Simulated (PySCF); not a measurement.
# NO (nitric oxide): UM06-2X/aug-cc-pVDZ

Aim: a geometry optimisation of NO (nitric oxide). Input form: a Python script.

The results are computed with PySCF 2.14.0.

2 further runs of the same task are left out: 2 that didn't finish.

**1. The system as given**

NO has 2 atoms, charge 0, and is taken as a doublet. SMILES: `[N]=O`. Geometry: relaxed at PBE0-D4/def2-TZVP. The run starts from this shape.

Bond lengths: N1–O2 1.140 Å.

**2. A geometry optimisation at UM06-2X/aug-cc-pVDZ**

The input, calc.py:

```python
# [N]=O
from pyscf import gto, dft
from pyscf.geomopt.geometric_solver import kernel as optimise

mol = gto.M(
    atom='''
N   -0.483620   0.177030  -0.243990
O    0.483620  -0.177030   0.243990
''',
    verbose=3,
    spin=1,
    max_memory=1860,
    basis='aug-cc-pvdz',
)

mf = dft.UKS(mol, xc='m06-2x')
mf.grids.level = 8
mf.conv_tol = 1e-10
converged, mol_eq = optimise(mf, maxsteps=60, convergence_set='GAU_TIGHT')
print('converged:', converged)
print(mol_eq.tostring())

mf.reset(mol_eq)
mol = mol_eq
mf.kernel()
if not mf.converged:
    mf = mf.newton().run(mf.mo_coeff, mf.mo_occ)
energy = mf.e_tot
print('E(%s) = %.9f' % ('M06-2X', energy))
```

On the command line:

```bash
OMP_NUM_THREADS=1 python calc.py
```

What values should one expect? Wanted: total energy at the end; dipole moment; HOMO energy; LUMO energy; bond length; ⟨S²⟩.

Answer, from the run:

Level: UM06-2X/aug-cc-pVDZ.

| quantity | value |
| --- | --- |
| total energy at the end | -129.86652 Eh |
| dipole moment | 0.12 D |
| HOMO energy (highest over α and β) | -7.86 eV |
| LUMO energy (lowest over α and β) | -1.39 eV |
| bond length | 1.144 Å |
| ⟨S²⟩ | 0.754 |

What this shows: At the final geometry: Bond lengths: N1–O2 1.144 Å. The optimisation took 3 steps and changed the energy by -0.001 eV. Experiment gives 0.15 D for the dipole moment (NIST CCCBDB), so the computed value is 0.03 D (21 %) too low.

**Sources of the measured values.**

NIST CCCBDB quotes, for the gas: dipole moment 0.15 D.

The PySCF run behind this (2 atoms in its input) needed 82 s of wall time on one thread of Arm Neoverse V1. The host was shared, so the time is rough.
